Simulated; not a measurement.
## fcc Pd, work function of the (111) face

Reference value: 5.67 ± 0.1 eV (measured, temperature not stated, sources range from 5.44 to 5.90; as tabulated in Patra et al. (2017), arXiv:1702.08515).

| level (code) | value (eV) | difference (eV) |
|---|---|---|
| LDA | 5.65 | -0.020 |
| PBE | 5.22 | -0.45 |
| PBEsol | 5.36 | -0.31 |

The best agreement in this table is that of LDA (-0.020 eV). PBE (-0.45 eV) lies farthest from it.

Computed faces are unreconstructed. Each level is taken at its own relaxed cell. The program's density-functional and Hartree–Fock values are scalar-relativistic unless marked +SOC, with PAW data made under PBE.

Differences are worked out from the printed values.

The program is a first-principles code.
